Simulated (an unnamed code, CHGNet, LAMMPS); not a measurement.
# bcc Rb, vacancy formation energy

Reference value: 0.3 eV (measured, no zero-point or thermal correction, monovacancy; as tabulated in Riffe and Christensen (2024), arXiv:2406.09527).

Q: What do Lennard-Jones jacobson2022, CHGNet 0.3.0, CHGNet-r²SCAN, PBE, HSE06 give, and how far is each from the reference?

A: 
```tsv
level (code)	value (eV)	difference (eV)
Lennard-Jones jacobson2022 (LAMMPS)	0.67	+0.37
CHGNet 0.3.0	0.083	-0.22
CHGNet-r²SCAN	0.022	-0.28
PBE (unnamed code)	0.26	-0.040
HSE06 (unnamed code)	0.29	-0.010
```

Leaving aside Lennard-Jones jacobson2022 (doubt noted below), HSE06 (doubt noted below): The reference is too small against the doubts on it for a ranking.

Sites in the supercell: Lennard-Jones jacobson2022 54, CHGNet 0.3.0 54, CHGNet-r²SCAN 16, PBE 54, HSE06 54. Lennard-Jones jacobson2022: pair potentials favour close packing, so symmetry can be all that holds this lattice. HSE06: the k mesh is coarse. HSE06: exact exchange on metals is sensitive to the k mesh and can open a false gap. Each level is taken at its own relaxed cell. The unnamed code's density-functional and Hartree–Fock values are scalar-relativistic unless marked +SOC, with PAW data made under PBE.

Empirical potentials (Lennard-Jones jacobson2022) are fitted to chosen data: where that held the value shown, agreement is built in, and what lay outside the fit can be far off. Machine-learned potentials (CHGNet 0.3.0, CHGNet-r²SCAN) are trained on DFT data: a perfect crystal inside that data is a weak test of them, but its vacancy can still lie outside what they learnt.

Differences are worked out from the printed values.

The unnamed code is a first-principles code.
